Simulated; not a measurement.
LiTaO3 (R3c): measured values beside static-lattice DFT from the program (plane waves, PAW), each functional on its own relaxed cell.

Basis and source of the measured values:
- gap: experimental column, as cited; temperature not stated; as given in arXiv:1204.4024
- ΔH_f: room temperature; 298 K; as given in Amanda Wang, Ryan Kingsbury, Matthew McDermott et al., Scientific Reports (2021), doi:10.1038/s41598-021-94550-5

| quantity | measured | HSE06 | LDA |
|---|---|---|---|
| gap (eV) | 3.93 | 5.40 | 3.82 |
| ΔH_f (eV/atom) | -2.94 | – | -2.85 |
| gap with spin–orbit coupling (eV) | 3.93 | 5.29 | – |

Where the basis is not the static lattice, differences also hold thermal and zero-point effects, which the calculations leave out.

All cells were relaxed under the symmetry of their starts (and spin orders); stability against distortions was not tested throughout. Rows with no word on spin ran without spin polarisation. Spin–orbit coupling is left out wherever it is not named.

Potentials: the later of the program's two PAW sets.

The program is a plane-wave DFT code.

Formation energies count from the lowest solids of the elements computed at the same level, not from gases.
